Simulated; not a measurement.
Chalcopyrite AgAlSe₂, band gap

Reference value: 2.55 eV (measured, temperature not stated, not corrected to a static lattice, direct or pseudo-direct at Γ; as tabulated in Ghosh et al. (2024), arXiv:2401.16805).

| level (code) | value (eV) |
|---|---|
| LDA+SOC | 0.96 |
| PBE+SOC | ___ |
| PBEsol+SOC | 1.07 |
| r²SCAN+SOC | 1.75 |
| HSE06+SOC | 2.25 |

Question: Fill in the missing entries.

Answer: 
- PBE+SOC, value (eV): 1.19

Differences against the reference: LDA+SOC -1.59 eV, PBE+SOC -1.36 eV, PBEsol+SOC -1.48 eV, r²SCAN+SOC -0.80 eV, HSE06+SOC -0.3 eV.

Closest of the ranked levels: HSE06+SOC (-0.3 eV). Among them LDA+SOC (-1.59 eV) misses by most. Of the ranked levels only HSE06+SOC lands within 0.5 eV. All 5 levels lie below the reference.

Semilocal Kohn–Sham gaps run low as a rule, and all computed gaps are for a static lattice, while measured ones hold electron–phonon shifts unless said otherwise.  Values are at the measured cell (atoms relaxed with PBEsol). Cutoffs and k meshes differ between the levels. The program's density-functional and Hartree–Fock values are scalar-relativistic unless marked +SOC, with PAW data made under PBE.

Differences are worked out from the printed values.
